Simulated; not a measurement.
We consider rock-salt HfC, described by PBEsol-D3(BJ) (PAW).

Total energies, extrapolated to zero smearing (they compare only within this program, potentials and cutoff):

```
system                  energy (eV/atom)
----------------------  ----------------
rock-salt HfC, relaxed        -7923.7342
hcp Hf                       -15598.5675
graphite                       -246.8019
```

Task: Work out the enthalpy of formation per atom.

Result: ΔH_f ≈ ΔE = -7923.7342 − [1 × (-15598.5675) + 1 × (-246.8019)]/2 = -1.050 eV/atom (0 K, no vibrations). The reference value is -1.171 ± 0.03 eV/atom (measured, 298 K, copied from a table, unchecked, not corrected to a static lattice; as tabulated in Wang et al. (2021), doi:10.1038/s41598-021-94550-5), a difference of +0.121 eV/atom.

Spin–orbit coupling is left out; its size isn't shown.

The PAW data were made under PBE.

The program is a quantum-chemistry and plane-wave code.
